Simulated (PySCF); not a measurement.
**Acetyl fluoride (C₂H₃FO): electronic excitations and core binding energies**

Aim: predict the electronic excitations and core binding energies of Acetyl fluoride (C₂H₃FO) (`CC(=O)F`).

Computed with PySCF 2.14.0, with density-fitted response routines of our own, on a single molecule in the gas phase. Atoms are numbered from 0 throughout.

**What was measured.**

NIST CCCBDB Release 22 (SRD 101), experimental dipoles reports, for the gas: dipole moment 2.96 D.

The results are compared with them further down.

### 1 The starting structure

7 atoms, charge 0, multiplicity 1; geometry from: GFN2-xTB.

Bonds of the start (Å): C0–C1 1.48, C1–O2 1.18, C1–F3 1.37, C0–H4 1.09, C0–H5 1.09, C0–H6 1.09.

### 2 Excited states and response: B3LYP/def2-SVPD

Job settings and geometry (Å):

```
{"job": {"kind": "uv", "xc": "B3LYP", "basis": "def2-SVPD", "nstates": 8, "ntriplets": 3}, "charge": 0, "multiplicity": 1}
C     -0.654064    -0.090933    -0.014911
C      0.829068    -0.024840    -0.011179
O      1.637412    -0.871838    -0.139327
F      1.243207     1.265680     0.178877
H     -1.030096     0.294433     0.931583
H     -0.982774    -1.114581    -0.163367
H     -1.039418     0.546983    -0.808753
```

Level: TDDFT B3LYP/def2-SVPD, vertical, gas phase, core orbitals frozen in the response.

Started as:

```bash
> OMP_NUM_THREADS=1 python probes_run.py task.json out
```

One launch serves the whole session: the jobs run in the order shown.

Log:

```text
coarse grid: 6208 points
cycle   1  E = -252.7309070283  dE =  5.474e-01  |g| = 8.820e-01  |ddm| = 3.279e+00
cycle   2  E = -252.2257507872  dE =  5.052e-01  |g| = 1.855e+00  |ddm| = 2.136e+00
cycle   3  E = -252.8681165626  dE = -6.424e-01  |g| = 2.608e-01  |ddm| = 1.590e+00
cycle   4  E = -252.8797922808  dE = -1.168e-02  |g| = 8.338e-02  |ddm| = 2.393e-01
cycle   5  E = -252.8807753143  dE = -9.830e-04  |g| = 2.554e-02  |ddm| = 6.717e-02
cycle   6  E = -252.8809214829  dE = -1.462e-04  |g| = 4.282e-03  |ddm| = 2.901e-02
cycle   7  E = -252.8809251099  dE = -3.627e-06  |g| = 9.928e-04  |ddm| = 5.002e-03
final grid: 61344 points
cycle   8  E = -252.9263416121  dE = -1.560e-05  |g| = 6.629e-03  |ddm| = 4.630e-02
cycle   9  E = -252.9263259773  dE =  1.563e-05  |g| = 1.136e-02  |ddm| = 1.454e-02
cycle  10  E = -252.9263496804  dE = -2.370e-05  |g| = 1.465e-03  |ddm| = 8.802e-03
cycle  11  E = -252.9263500843  dE = -4.039e-07  |g| = 2.963e-04  |ddm| = 1.330e-03
cycle  12  E = -252.9263500976  dE = -1.322e-08  |g| = 9.455e-05  |ddm| = 2.645e-04
cycle  13  E = -252.9263500993  dE = -1.764e-09  |g| = 9.913e-06  |ddm| = 1.023e-04
cycle  14  E = -252.9263500993  dE = -2.404e-11  |g| = 1.078e-06  |ddm| = 1.339e-05
converged SCF energy = -252.9263500993

Static polarisability (au): isotropic 29.508, principal 23.641 30.275 34.607

Singlet excitations
state   eV       nm        f      main configurations
  1   6.0477    205.0   0.00111   H->L 0.99
  2   8.1238    152.6   0.03106   H->L+1 0.98
  3   8.6241    143.8   0.00002   H-2->L 0.98
  4   9.1257    135.9   0.09087   H-1->L 0.68, H->L+2 0.20
  5   9.6736    128.2   0.06102   H->L+2 0.75, H-1->L 0.12
  6   9.7894    126.7   0.00001   H-4->L 0.67, H-1->L+1 0.31
  7   9.8106    126.4   0.00163   H-1->L+1 0.68, H-4->L 0.30
  8  10.0323    123.6   0.11546   H-3->L 0.62, H->L+3 0.32

Triplet excitations (Tamm-Dancoff, eV): 5.4635 6.6251 7.9997
```

Wall time 6.4 s (1 thread, shared host).

Frontier orbitals and where they lie:

```
orbital      eV                      atoms
 HOMO−3  -12.00  C0 34 %, F3 31 %, H6 14 %
 HOMO−2  -11.21   F3 59 %, C0 18 %, H5 8 %
 HOMO−1  -10.65  O2 51 %, F3 22 %, C1 17 %
   HOMO   -8.94   O2 69 %, F3 11 %, C1 9 %
   LUMO   -0.93   C1 40 %, O2 33 %, F3 9 %
 LUMO+1    0.15  C0 32 %, C1 23 %, H6 11 %
 LUMO+2    1.50  C1 22 %, F3 17 %, O2 16 %
```

With each of the 8 states as a Gaussian band of 0.4 eV half-width at 1/e, the curve within the window shown has maxima at 153 nm (ε 1,300), 134 nm (ε 4,300), 125 nm (ε 6,100) L/(mol cm). Beyond the last state computed it falls off for lack of states. The curve at chosen wavelengths:

(nm, ε (L/mol/cm)): (120, 2840), (124, 6002), (129, 4851), (133, 4248), (137, 3787), (141, 1942), (146, 839), (150, 1145), (154, 1220), (159, 648), (163, 236), (167, 59), (171, 11), (176, 1), (180, 1), (184, 2), (188, 7), (193, 19), (197, 31), (201, 41), (206, 45), (210, 40), (214, 30), (218, 20), (223, 10), (227, 5)

Further results of this job:

```
           property  computed  measured
  dipole moment (D)      3.07      2.96
polarisability (Å³)      4.37         –
 HOMO–LUMO gap (eV)      8.01         –
      −ε(HOMO) (eV)      8.94         –
```

Measured: gas; NIST CCCBDB Release 22 (SRD 101), experimental dipoles.

### 3 X-ray photoelectron lines: SCAN, X2C

Settings changed since step 2:

```diff
@@ -1,2 +1,2 @@
-{"job": {"kind": "uv", "xc": "B3LYP", "basis": "def2-SVPD", "nstates": 8, "ntriplets": 3}, "charge": 0, "multiplicity": 1}
+{"job": {"kind": "xps"}, "charge": 0, "multiplicity": 1}
 C     -0.654064    -0.090933    -0.014911
```

Method: delta-SCF UKS SCAN, pcX-2 on the ionised atom, pcseg-1 elsewhere, spin-free X2C.

Log:

```text
ground state, core basis on atom 0 (C), 102 functions
  cycle   1  E = -253.02047273  |g| = 8.09e-01
  cycle   2  E = -252.50628308  |g| = 1.80e+00
  cycle   3  E = -253.12271941  |g| = 3.42e-01
  cycle   4  E = -253.14385294  |g| = 9.01e-02
  cycle   5  E = -253.14487202  |g| = 4.03e-02
  cycle   6  E = -253.14521461  |g| = 5.63e-03
  cycle   7  E = -253.14521871  |g| = 2.18e-03
  cycle   8  E = -253.14521994  |g| = 2.61e-04
  E(ground) = -253.14834307 Eh
hole in C 1s of atom 0
  cycle   1  E = -241.86488544  |g| = 1.50e+00
  cycle   2  E = -241.19578099  |g| = 1.84e+00
  cycle   3  E = -242.26350013  |g| = 6.11e-01
  cycle   4  E = -242.31308403  |g| = 4.94e-01
  cycle   5  E = -242.39990801  |g| = 1.40e-01
  cycle   6  E = -242.40578483  |g| = 5.37e-02
  cycle   7  E = -242.40671970  |g| = 8.46e-03
  cycle   8  E = -242.40675439  |g| = 3.45e-03
  cycle   9  E = -242.40676135  |g| = 9.83e-04
  cycle  10  E = -242.40676346  |g| = 3.89e-04
  E(ion) = -242.40924874 Eh   <S^2> = 0.7666   hole on atom = 1.000   binding energy = 292.226 eV
ground state, core basis on atom 1 (C), 102 functions
  cycle   1  E = -253.15473020  |g| = 5.93e-02
  cycle   2  E = -253.15470620  |g| = 2.23e-02
  cycle   3  E = -253.15464534  |g| = 2.90e-02
  cycle   4  E = -253.15480811  |g| = 8.64e-03
  cycle   5  E = -253.15482141  |g| = 1.97e-03
  cycle   6  E = -253.15482158  |g| = 4.25e-04
  E(ground) = -253.15776658 Eh
hole in C 1s of atom 1
  cycle   1  E = -241.74288894  |g| = 1.50e+00
  cycle   2  E = -240.58884729  |g| = 2.24e+00
  cycle   3  E = -242.05528718  |g| = 7.50e-01
  cycle   4  E = -242.11451708  |g| = 6.08e-01
  cycle   5  E = -242.24871646  |g| = 2.28e-01
  cycle   6  E = -242.26543905  |g| = 5.91e-02
  cycle   7  E = -242.26682360  |g| = 2.12e-02
  cycle   8  E = -242.26710054  |g| = 6.70e-03
  cycle   9  E = -242.26716205  |g| = 3.67e-03
  cycle  10  E = -242.26720930  |g| = 2.00e-03
  cycle  11  E = -242.26722284  |g| = 6.41e-04
  cycle  12  E = -242.26722362  |g| = 2.48e-04
  E(ion) = -242.26932797 Eh   <S^2> = 0.8029   hole on atom = 1.000   binding energy = 296.290 eV
ground state, core basis on atom 2 (O), 102 functions
  cycle   1  E = -253.17427271  |g| = 9.82e-02
  cycle   2  E = -253.17285042  |g| = 9.65e-02
  cycle   3  E = -253.17337160  |g| = 8.04e-02
  cycle   4  E = -253.17453750  |g| = 5.69e-03
  cycle   5  E = -253.17454379  |g| = 1.21e-03
  cycle   6  E = -253.17454411  |g| = 4.28e-04
  E(ground) = -253.17465989 Eh
hole in O 1s of atom 2
  cycle   1  E = -232.55052661  |g| = 2.22e+00
  cycle   2  E = -231.98858499  |g| = 2.27e+00
  cycle   3  E = -233.19959394  |g| = 6.85e-01
  cycle   4  E = -233.24160861  |g| = 5.91e-01
  cycle   5  E = -233.35538734  |g| = 9.82e-02
  cycle   6  E = -233.35900448  |g| = 3.46e-02
  cycle   7  E = -233.35959313  |g| = 7.39e-03
  cycle   8  E = -233.35961128  |g| = 3.17e-03
  cycle   9  E = -233.35961472  |g| = 1.03e-03
  cycle  10  E = -233.35961589  |g| = 2.91e-04
  E(ion) = -233.36167549 Eh   <S^2> = 0.7646   hole on atom = 1.000   binding energy = 539.139 eV
ground state, core basis on atom 3 (F), 102 functions
  cycle   1  E = -253.18825012  |g| = 1.42e-01
  cycle   2  E = -253.18059710  |g| = 2.21e-01
  cycle   3  E = -253.18871481  |g| = 7.01e-02
  cycle   4  E = -253.18963170  |g| = 2.51e-03
  cycle   5  E = -253.18963274  |g| = 1.20e-03
  cycle   6  E = -253.18963315  |g| = 4.00e-04
  E(ground) = -253.19487162 Eh
hole in F 1s of atom 3
  cycle   1  E = -226.81451864  |g| = 2.58e+00
  cycle   2  E = -226.31379125  |g| = 2.41e+00
  cycle   3  E = -227.25204183  |g| = 1.06e+00
  cycle   4  E = -227.52827642  |g| = 6.87e-01
  cycle   5  E = -227.70483724  |g| = 6.68e-02
  cycle   6  E = -227.70616349  |g| = 4.01e-02
  cycle   7  E = -227.70696949  |g| = 6.51e-03
  cycle   8  E = -227.70698656  |g| = 1.75e-03
  cycle   9  E = -227.70698823  |g| = 5.64e-04
  cycle  10  E = -227.70698863  |g| = 2.02e-04
  E(ion) = -227.71793356 Eh   <S^2> = 0.7579   hole on atom = 1.000   binding energy = 693.263 eV
```

Wall time 11 s (1 thread, shared host).

Binding energies by hole, beside the orbital energy of the ground state; the difference holds orbital relaxation and, for a density functional, its self-interaction error:

```
     hole  stands for                    environment  ΔSCF (eV)  −ε (eV)   ⟨S²⟩
C1s on C0          C0  methyl carbon α to a carbonyl     292.23    274.6  0.767
C1s on C1          C1                carbonyl carbon     296.29    278.2  0.803
O1s on O2          O2                carbonyl oxygen     539.14    517.2  0.765
F1s on F3          F3           fluorine bonded to C     693.26    667.3  0.758
```

### 4 Summary of results

| quantity | value |
| --- | --- |
| lowest singlet (B3LYP/def2-SVPD) | 6.05 eV (205 nm), f = 0.001 |
| brightest single state of those computed | state 8, 10.03 eV, f = 0.115 |
| lowest triplet | 5.46 eV |
| C1s binding energies, SCAN/pcX-2 | C1 296.29, C0 292.23 eV |
| O1s binding energies, SCAN/pcX-2 | O2 539.14 eV |
| F1s binding energies, SCAN/pcX-2 | F3 693.26 eV |

**Reading.** The lowest singlet, at 6.05 eV, is HOMO→LUMO 0.99 and is weak; of the 8 states computed, the strongest absorption comes from state 8 at 10.03 eV (the last computed, so partners may be missing). The lowest triplet lies 0.58 eV below the lowest singlet (triplets in Tamm-Dancoff, singlets in full TDDFT). States above −ε(HOMO) lie where TDDFT describes them poorly and they hang on the basis; the brightest is among them. The dipole moment, 3.07 D, compares with 2.96 D measured. C1 (carbonyl carbon) binds its C1s electron 4.06 eV more tightly than C0 (methyl carbon α to a carbonyl).
